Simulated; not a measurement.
Chalcopyrite AgAlS2 was calculated with HSE06+SOC (plane waves, PAW).

Run with plane-wave cutoff 460 eV, 6×6×6 k mesh, Fermi–Dirac smearing 0.01 eV, PAW data made under PBE.

Cell (measured lattice):

```xyz
8
Lattice="-2.8600 2.8600 5.0650 2.8600 -2.8600 5.0650 2.8600 2.8600 -5.0650" Properties=species:S:1:pos:R:3 pbc="T T T"
Al     0.0000     0.0000     5.0650
Al     2.8600     0.0000     2.5325
Ag     0.0000     0.0000     0.0000
Ag     0.0000     2.8600     2.5325
S      1.2139     1.4300     6.3313
S      1.4300    -1.2139     3.7988
S      1.6461     1.4300     1.2662
S      1.4300     4.0739    -1.2663
```

Task: What does this level give for the band gap?

Result: 
- band gap: 3.11 eV (direct)

Measured, for comparison: band gap 3.6 eV (temperature not stated, no zero-point or thermal correction, direct or pseudo-direct at Γ; as tabulated in Ghosh et al. (2024), arXiv:2401.16805). Computed (rounded) less measured: band gap -0.49 eV.

Note: cell and atoms aren't relaxed at this level (largest force component 0.43 eV/Å, pressure 1.7 GPa).

The computed numbers hold no vibrational or temperature effects.

The program is a quantum-chemistry and plane-wave code.
